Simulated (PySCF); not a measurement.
# Solver options tried on PS, part 2 of 4

PySCF 2.14.0; each run moves one setting of the base script, with the edits that it forces.

## (4) DIIS space 12

Variant 2 changes DIIS space: default → 12.

The input, input.py:

```python
from pyscf import gto, dft
from pyscf.geomopt.geometric_solver import optimize

mol = gto.M(
    atom='P 0 0 0; S 0 0 1.937',
    basis='6-311g**',
    charge=0,
    spin=1,
    verbose=4,
)
mf = dft.UKS(mol, xc='b3lyp5')
mf.diis_space = 12
mf.kernel()
g = mf.nuc_grad_method()
g.grid_response = True
mol_eq = optimize(g.as_scanner(), maxsteps=30)
print('optimised geometry (angstrom)')
print(mol_eq.tostring('raw'))
print('orbital energies (hartree):', [e[max(0, n-3):n+3].round(4) for e, n in zip(mf.mo_energy, mol.nelec)])
```

Started as:

```sh
$ OMP_NUM_THREADS=1 python input.py
```

Log:

```text
[... 27 set-up lines left out, the same as in an earlier log ...]
diis_space = 12
[... 1 set-up line left out, the same as in an earlier log ...]
SCF conv_tol = 1e-09
[... 23 set-up lines left out, the same as in an earlier log ...]
Set gradient conv threshold to 3.16228e-05
[... 1 set-up line left out, the same as in an earlier log ...]
init E= -739.512000303657

[... the frontier-level lines of each cycle are left out ...]

cycle= 1 E= -739.421879833961  delta_E= 0.0901  |g|= 0.216  |ddm|= 1.17
cycle= 2 E= -739.231458796356  delta_E= 0.19  |g|= 0.562  |ddm|= 0.673
cycle= 3 E= -739.444632421807  delta_E= -0.213  |g|= 0.0478  |ddm|= 0.546
cycle= 4 E= -739.445887066271  delta_E= -0.00125  |g|= 0.00637  |ddm|= 0.0465
cycle= 5 E= -739.445914588447  delta_E= -2.75e-05  |g|= 0.00147  |ddm|= 0.00895
cycle= 6 E= -739.445918495115  delta_E= -3.91e-06  |g|= 0.000635  |ddm|= 0.00356
cycle= 7 E= -739.445920173932  delta_E= -1.68e-06  |g|= 0.000353  |ddm|= 0.00237
cycle= 8 E= -739.445920913547  delta_E= -7.4e-07  |g|= 0.000202  |ddm|= 0.00166
cycle= 9 E= -739.445921296476  delta_E= -3.83e-07  |g|= 6.45e-05  |ddm|= 0.00178
cycle= 10 E= -739.445921332412  delta_E= -3.59e-08  |g|= 2.22e-05  |ddm|= 0.000599
cycle= 11 E= -739.445921333676  delta_E= -1.26e-09  |g|= 4.16e-06  |ddm|= 0.000107
cycle= 12 E= -739.445921333696  delta_E= -1.98e-11  |g|= 7.75e-07  |ddm|= 8.71e-06
Extra cycle  E= -739.445921333693  delta_E= 2.16e-12  |g|= 2.14e-06  |ddm|= 2.91e-06
converged SCF energy = -739.445921333693  <S^2> = 0.75366312  2S+1 = 2.0036598
Create scanner for <class 'pyscf.grad.uks.Gradients'>
Create scanner for <class 'pyscf.dft.uks.UKS'>
input.py

Current date and time:

#|     Arguments passed to driver run_optimizer():      |#
logIni                    <dir>
maxiter                   30
----------------------------------------------------------
Custom engine selected.
Bonds will be generated from interatomic distances less than 1.20 times sum of covalent radii
6 internal coordinates being used (instead of 6 Cartesians)
Internal coordinate system (atoms numbered from 1):
Distance 1-2
Translation-X 1-2
Translation-Y 1-2
Translation-Z 1-2
Rotation-A 1-2
Rotation-B 1-2
Rotation-C 1-2
> ===== Optimization Info: ====
> Job type: Energy minimization
> Maximum number of optimization cycles: 30
> Initial / maximum trust radius (Angstrom): 0.100 / 0.300
> Convergence Criteria:
> Will converge when all 5 criteria are reached:
>  |Delta-E| < 1.00e-06
>  RMS-Grad  < 3.00e-04
>  Max-Grad  < 4.50e-04
>  RMS-Disp  < 1.20e-03
>  Max-Disp  < 1.80e-03
> === End Optimization Info ===

Geometry optimization cycle 1
Cartesian coordinates (Angstrom)
 Atom        New coordinates             dX        dY        dZ
   P   0.000000   0.000000   0.000000    0.000000  0.000000  0.000000
   S   0.000000   0.000000   1.937000    0.000000  0.000000  0.000000

WARN: Mole.unit (angstrom) is changed to Bohr

New geometry
   1 P      0.000000000000   0.000000000000   0.000000000000 AA    0.000000000000   0.000000000000   0.000000000000 Bohr
   2 S      0.000000000000   0.000000000000   1.937000000000 AA    0.000000000000   0.000000000000   3.660399503283 Bohr

******** <class 'pyscf.scf.hf.UKS_Scanner'> ********
method = UKS_Scanner
initial guess = minao
damping factor = 0
level_shift factor = 0
DIIS = <class 'pyscf.scf.diis.CDIIS'>
diis_start_cycle = 1
diis_space = 12
diis_damp = 0
SCF conv_tol = 1e-09
SCF conv_tol_grad = None
SCF max_cycles = 50
direct_scf = True
direct_scf_tol = 1e-13
number electrons alpha = 16  beta = 15
XC library pyscf.dft.libxc version 7.0.0
    S. Lehtola, C. Steigemann, M. J.T. Oliveira, and M. A.L. Marques.,  SoftwareX 7, 1–5 (2018)
XC functionals = b3lyp5
    P. A. M. Dirac.,  Math. Proc. Cambridge Philos. Soc. 26, 376 (1930)
    F. Bloch.,  Z. Phys. 57, 545 (1929)
    A. D. Becke.,  Phys. Rev. A 38, 3098 (1988)
    C. Lee, W. Yang, and R. G. Parr.,  Phys. Rev. B 37, 785 (1988)
    B. Miehlich, A. Savin, H. Stoll, and H. Preuss.,  Chem. Phys. Lett. 157, 200 (1989)
    S. H. Vosko, L. Wilk, and M. Nusair.,  Can. J. Phys. 58, 1200 (1980)
radial grids:
    Treutler-Ahlrichs [JCP 102, 346 (1995); DOI:10.1063/1.469408] (M4) radial grids

becke partition: Becke, JCP 88, 2547 (1988); DOI:10.1063/1.454033
pruning grids: <function nwchem_prune>
grids dens level: 3
symmetrized grids: False
atomic radii adjust function: <function treutler_atomic_radii_adjust>
small_rho_cutoff = 0
Set gradient conv threshold to 3.16228e-05
tot grids = 38064
init E= -739.445921333693
cycle= 1 E= -739.445921333671  delta_E= 2.25e-11  |g|= 6.15e-06  |ddm|= 7.82e-06
Extra cycle  E= -739.445921333491  delta_E= 1.8e-10  |g|= 1.75e-05  |ddm|= 2.22e-05
converged SCF energy = -739.445921333491  <S^2> = 0.75366307  2S+1 = 2.0036597

******** <class 'pyscf.grad.rhf.Gradients_Scanner'> for <class 'pyscf.scf.hf.UKS_Scanner'> ********
unit = Eh/Bohr
grid_response = True
--------------- UKS_Scanner gradients ---------------
         x                y                z
0 P    -0.0000000000    -0.0000000000    -0.0109290530
1 S     0.0000000000     0.0000000000     0.0109290530
----------------------------------------------
cycle 1: E = -739.445921333  dE = -739.446  norm(grad) = 0.015456
Step    0 : Gradient = 1.093e-02/1.093e-02 (rms/max) Energy = -739.4459213335
Hessian Eigenvalues: 5.00000e-02 5.00000e-02 5.00000e-02 ... 5.00000e-02 5.00000e-02 4.29431e-01

Geometry optimization cycle 2
Cartesian coordinates (Angstrom)
 Atom        New coordinates             dX        dY        dZ
   P   0.000000   0.000000   0.006734    0.000000  0.000000  0.006734
   S  -0.000000  -0.000000   1.930266   -0.000000 -0.000000 -0.006734
New geometry
   1 P      0.000000000000   0.000000000000   0.006733807179 AA    0.000000000000   0.000000000000   0.012725051344 Bohr
   2 S     -0.000000000000  -0.000000000000   1.930266192821 AA   -0.000000000000  -0.000000000000   3.647674451939 Bohr

******** <class 'pyscf.scf.hf.UKS_Scanner'> ********
method = UKS_Scanner
initial guess = minao
damping factor = 0
level_shift factor = 0
DIIS = <class 'pyscf.scf.diis.CDIIS'>
diis_start_cycle = 1
diis_space = 12
diis_damp = 0
SCF conv_tol = 1e-09
SCF conv_tol_grad = None
SCF max_cycles = 50
direct_scf = True
direct_scf_tol = 1e-13
number electrons alpha = 16  beta = 15
XC library pyscf.dft.libxc version 7.0.0
    S. Lehtola, C. Steigemann, M. J.T. Oliveira, and M. A.L. Marques.,  SoftwareX 7, 1–5 (2018)
XC functionals = b3lyp5
    P. A. M. Dirac.,  Math. Proc. Cambridge Philos. Soc. 26, 376 (1930)
    F. Bloch.,  Z. Phys. 57, 545 (1929)
    A. D. Becke.,  Phys. Rev. A 38, 3098 (1988)
    C. Lee, W. Yang, and R. G. Parr.,  Phys. Rev. B 37, 785 (1988)
    B. Miehlich, A. Savin, H. Stoll, and H. Preuss.,  Chem. Phys. Lett. 157, 200 (1989)
    S. H. Vosko, L. Wilk, and M. Nusair.,  Can. J. Phys. 58, 1200 (1980)
radial grids:
    Treutler-Ahlrichs [JCP 102, 346 (1995); DOI:10.1063/1.469408] (M4) radial grids

becke partition: Becke, JCP 88, 2547 (1988); DOI:10.1063/1.454033
pruning grids: <function nwchem_prune>
grids dens level: 3
symmetrized grids: False
atomic radii adjust function: <function treutler_atomic_radii_adjust>
small_rho_cutoff = 0
Set gradient conv threshold to 3.16228e-05
tot grids = 38064
init E= -739.451789326746
cycle= 1 E= -739.446083000913  delta_E= 0.00571  |g|= 0.00552  |ddm|= 0.017
cycle= 2 E= -739.446035705892  delta_E= 4.73e-05  |g|= 0.0102  |ddm|= 0.0161
cycle= 3 E= -739.446099232012  delta_E= -6.35e-05  |g|= 0.003  |ddm|= 0.0117
cycle= 4 E= -739.446104920859  delta_E= -5.69e-06  |g|= 0.000357  |ddm|= 0.00317
cycle= 5 E= -739.4461050029  delta_E= -8.2e-08  |g|= 4.35e-05  |ddm|= 0.000372
cycle= 6 E= -739.44610501137  delta_E= -8.47e-09  |g|= 2.53e-05  |ddm|= 0.000154
cycle= 7 E= -739.446105017318  delta_E= -5.95e-09  |g|= 1.22e-05  |ddm|= 0.000204
cycle= 8 E= -739.446105018112  delta_E= -7.94e-10  |g|= 3.21e-06  |ddm|= 7.99e-05
Extra cycle  E= -739.446105018136  delta_E= -2.44e-11  |g|= 4.3e-06  |ddm|= 1.04e-05
converged SCF energy = -739.446105018136  <S^2> = 0.75350616  2S+1 = 2.0035031

******** <class 'pyscf.grad.rhf.Gradients_Scanner'> for <class 'pyscf.scf.hf.UKS_Scanner'> ********
unit = Eh/Bohr
grid_response = True
--------------- UKS_Scanner gradients ---------------
         x                y                z
0 P    -0.0000000000     0.0000000000    -0.0034203358
1 S     0.0000000000    -0.0000000000     0.0034203358
----------------------------------------------
cycle 2: E = -739.446105018  dE = -0.000183685  norm(grad) = 0.00483709
Step    1 : Displace = 6.734e-03/6.734e-03 (rms/max) Trust = 1.000e-01 (=) Grad = 3.420e-03/3.420e-03 (rms/max) E (change) = -739.4461050181 (-1.837e-04) Quality = 1.321
Hessian Eigenvalues: 5.00000e-02 5.00000e-02 5.00000e-02 ... 5.00000e-02 5.00000e-02 2.95037e-01

Geometry optimization cycle 3
Cartesian coordinates (Angstrom)
 Atom        New coordinates             dX        dY        dZ
   P   0.000000   0.000000   0.009801    0.000000 -0.000000  0.003067
   S  -0.000000  -0.000000   1.927199   -0.000000  0.000000 -0.003067
New geometry
   1 P      0.000000000000   0.000000000000   0.009801159523 AA    0.000000000000   0.000000000000   0.018521507201 Bohr
   2 S     -0.000000000000  -0.000000000000   1.927198840478 AA   -0.000000000000  -0.000000000000   3.641877996083 Bohr

******** <class 'pyscf.scf.hf.UKS_Scanner'> ********
method = UKS_Scanner
initial guess = minao
damping factor = 0
level_shift factor = 0
DIIS = <class 'pyscf.scf.diis.CDIIS'>
diis_start_cycle = 1
diis_space = 12
diis_damp = 0
SCF conv_tol = 1e-09
SCF conv_tol_grad = None
SCF max_cycles = 50
direct_scf = True
direct_scf_tol = 1e-13
number electrons alpha = 16  beta = 15
XC library pyscf.dft.libxc version 7.0.0
    S. Lehtola, C. Steigemann, M. J.T. Oliveira, and M. A.L. Marques.,  SoftwareX 7, 1–5 (2018)
XC functionals = b3lyp5
    P. A. M. Dirac.,  Math. Proc. Cambridge Philos. Soc. 26, 376 (1930)
    F. Bloch.,  Z. Phys. 57, 545 (1929)
    A. D. Becke.,  Phys. Rev. A 38, 3098 (1988)
    C. Lee, W. Yang, and R. G. Parr.,  Phys. Rev. B 37, 785 (1988)
    B. Miehlich, A. Savin, H. Stoll, and H. Preuss.,  Chem. Phys. Lett. 157, 200 (1989)
    S. H. Vosko, L. Wilk, and M. Nusair.,  Can. J. Phys. 58, 1200 (1980)
radial grids:
    Treutler-Ahlrichs [JCP 102, 346 (1995); DOI:10.1063/1.469408] (M4) radial grids

becke partition: Becke, JCP 88, 2547 (1988); DOI:10.1063/1.454033
pruning grids: <function nwchem_prune>
grids dens level: 3
symmetrized grids: False
atomic radii adjust function: <function treutler_atomic_radii_adjust>
small_rho_cutoff = 0
Set gradient conv threshold to 3.16228e-05
tot grids = 38064
init E= -739.448710003646
cycle= 1 E= -739.446119399686  delta_E= 0.00259  |g|= 0.00252  |ddm|= 0.00781
cycle= 2 E= -739.446109776807  delta_E= 9.62e-06  |g|= 0.00463  |ddm|= 0.00732
cycle= 3 E= -739.44612278925  delta_E= -1.3e-05  |g|= 0.00136  |ddm|= 0.00529
cycle= 4 E= -739.446123943744  delta_E= -1.15e-06  |g|= 0.000163  |ddm|= 0.00144
cycle= 5 E= -739.446123960683  delta_E= -1.69e-08  |g|= 1.94e-05  |ddm|= 0.000169
cycle= 6 E= -739.446123962314  delta_E= -1.63e-09  |g|= 1.12e-05  |ddm|= 6.76e-05
cycle= 7 E= -739.446123963426  delta_E= -1.11e-09  |g|= 5.41e-06  |ddm|= 8.71e-05
cycle= 8 E= -739.446123963578  delta_E= -1.52e-10  |g|= 1.39e-06  |ddm|= 3.47e-05
Extra cycle  E= -739.446123963584  delta_E= -5.8e-12  |g|= 1.81e-06  |ddm|= 4.49e-06
converged SCF energy = -739.446123963584  <S^2> = 0.75343963  2S+1 = 2.0034367

******** <class 'pyscf.grad.rhf.Gradients_Scanner'> for <class 'pyscf.scf.hf.UKS_Scanner'> ********
unit = Eh/Bohr
grid_response = True
--------------- UKS_Scanner gradients ---------------
         x                y                z
0 P     0.0000000000     0.0000000000     0.0001704644
1 S    -0.0000000000    -0.0000000000    -0.0001704644
----------------------------------------------
cycle 3: E = -739.446123964  dE = -1.89454e-05  norm(grad) = 0.000241073
Step    2 : Displace = 3.067e-03/3.067e-03 (rms/max) Trust = 1.414e-01 (+) Grad = 1.705e-04/1.705e-04 (rms/max) E (change) = -739.4461239636 (-1.895e-05) Quality = 0.956
Hessian Eigenvalues: 5.00000e-02 5.00000e-02 5.00000e-02 ... 5.00000e-02 5.00000e-02 3.09741e-01

Geometry optimization cycle 4
Cartesian coordinates (Angstrom)
 Atom        New coordinates             dX        dY        dZ
   P   0.000000  -0.000000   0.009656   -0.000000 -0.000000 -0.000146
   S  -0.000000   0.000000   1.927344    0.000000  0.000000  0.000146
New geometry
   1 P      0.000000000000  -0.000000000000   0.009655544500 AA    0.000000000000  -0.000000000000   0.018246334689 Bohr
   2 S     -0.000000000000   0.000000000000   1.927344455501 AA   -0.000000000000   0.000000000000   3.642153168595 Bohr

******** <class 'pyscf.scf.hf.UKS_Scanner'> ********
method = UKS_Scanner
initial guess = minao
damping factor = 0
level_shift factor = 0
DIIS = <class 'pyscf.scf.diis.CDIIS'>
diis_start_cycle = 1
diis_space = 12
diis_damp = 0
SCF conv_tol = 1e-09
SCF conv_tol_grad = None
SCF max_cycles = 50
direct_scf = True
direct_scf_tol = 1e-13
number electrons alpha = 16  beta = 15
XC library pyscf.dft.libxc version 7.0.0
    S. Lehtola, C. Steigemann, M. J.T. Oliveira, and M. A.L. Marques.,  SoftwareX 7, 1–5 (2018)
XC functionals = b3lyp5
    P. A. M. Dirac.,  Math. Proc. Cambridge Philos. Soc. 26, 376 (1930)
    F. Bloch.,  Z. Phys. 57, 545 (1929)
    A. D. Becke.,  Phys. Rev. A 38, 3098 (1988)
    C. Lee, W. Yang, and R. G. Parr.,  Phys. Rev. B 37, 785 (1988)
    B. Miehlich, A. Savin, H. Stoll, and H. Preuss.,  Chem. Phys. Lett. 157, 200 (1989)
    S. H. Vosko, L. Wilk, and M. Nusair.,  Can. J. Phys. 58, 1200 (1980)
radial grids:
    Treutler-Ahlrichs [JCP 102, 346 (1995); DOI:10.1063/1.469408] (M4) radial grids

becke partition: Becke, JCP 88, 2547 (1988); DOI:10.1063/1.454033
pruning grids: <function nwchem_prune>
grids dens level: 3
symmetrized grids: False
atomic radii adjust function: <function treutler_atomic_radii_adjust>
small_rho_cutoff = 0
Set gradient conv threshold to 3.16228e-05
tot grids = 38064
init E= -739.446001858309
cycle= 1 E= -739.446123999905  delta_E= -0.000122  |g|= 0.000117  |ddm|= 0.000371
cycle= 2 E= -739.446123981081  delta_E= 1.88e-08  |g|= 0.000208  |ddm|= 0.000335
cycle= 3 E= -739.446124006957  delta_E= -2.59e-08  |g|= 6.59e-05  |ddm|= 0.000242
cycle= 4 E= -739.446124009696  delta_E= -2.74e-09  |g|= 7.81e-06  |ddm|= 6.95e-05
cycle= 5 E= -739.446124009733  delta_E= -3.75e-11  |g|= 7.74e-07  |ddm|= 7.96e-06
Extra cycle  E= -739.446124009735  delta_E= -1.48e-12  |g|= 5.82e-07  |ddm|= 2.5e-06
converged SCF energy = -739.446124009735  <S^2> = 0.75344156  2S+1 = 2.0034386

******** <class 'pyscf.grad.rhf.Gradients_Scanner'> for <class 'pyscf.scf.hf.UKS_Scanner'> ********
unit = Eh/Bohr
grid_response = True
--------------- UKS_Scanner gradients ---------------
         x                y                z
0 P    -0.0000000000     0.0000000000    -0.0000025537
1 S     0.0000000000    -0.0000000000     0.0000025537
----------------------------------------------
cycle 4: E = -739.44612401  dE = -4.61506e-08  norm(grad) = 3.61151e-06
Step    3 : Displace = 1.456e-04/1.456e-04 (rms/max) Trust = 2.000e-01 (+) Grad = 2.554e-06/2.554e-06 (rms/max) E (change) = -739.4461240097 (-4.615e-08) Quality = 0.984
Hessian Eigenvalues: 5.00000e-02 5.00000e-02 5.00000e-02 ... 5.00000e-02 5.00000e-02 3.09741e-01
Converged! =D

    #| If this code has benefited your research, please support us by citing: |#
    #| Wang, L.-P.; Song, C.C. (2016) "Geometry optimization made simple with |#
    #| translation and rotation coordinates", J. Chem, Phys. 144, 214108.     |#
    #|                                     |#
optimised geometry (angstrom)
P           0.00000000       -0.00000000        0.00965554
S          -0.00000000        0.00000000        1.92734446
orbital energies (hartree): [array([-0.3396, -0.3298, -0.2044, -0.1453,  0.0075,  0.1303]), array([-0.3391, -0.3256, -0.304 , -0.1364, -0.1102,  0.0145])]
```

It took 14 s on 1 thread of Arm Neoverse V1, shared host; peak memory 0.31 GiB.

Result: at the starting geometry E(SCF) = -739.445921 Eh (no change), 12 cycles, ⟨S²⟩ = 0.754, optimised bond 1.918 Å in 4 steps; the optimisation lowers the energy by 0.006 eV.

Relaxation path:

| step | energy from step 1 (hartree) |
| --- | --- |
| 1 | 0.000000 |
| 2 | -0.000184 |
| 3 | -0.000203 |
| 4 | -0.000203 |

The bond:

| bond | before (Å) | after (Å) | change (Å) |
| --- | --- | --- | --- |
| P1–S2 | 1.937 | 1.918 | -0.019 |

(Continued in part 3 of 4.)
